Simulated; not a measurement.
With DFT-LDA with PAW potentials, Fe in the bcc (W type) structure (Im-3m) relaxes to a = 2.751 Å.

Electronic character: metallic (no gap). The magnetic state found is ferromagnetic. The net moment is 2.01 μB per atom.

Measured, for comparison: a (Å) 2.853 [static lattice; 0 K; as given in Daniel Mejia-Rodriguez, S. B. Trickey, Physical review. B. (2018), arXiv:1807.09216] against 2.751. The calculation is for a static lattice.

Symmetry was held in the LDA relaxation. Magnetic state: ferromagnetic, chosen from 3 collinear starts compared on coarse meshes (ties went to the first, and starts can fall back to one state), not a proven ground state. Textbook magnetic order: ferromagnetic.

Potentials: the earlier of the program's two PAW sets. The files were generated under PBE; for other functionals the program regenerates the frozen cores, and for LDA and PBEsol the local potential too.
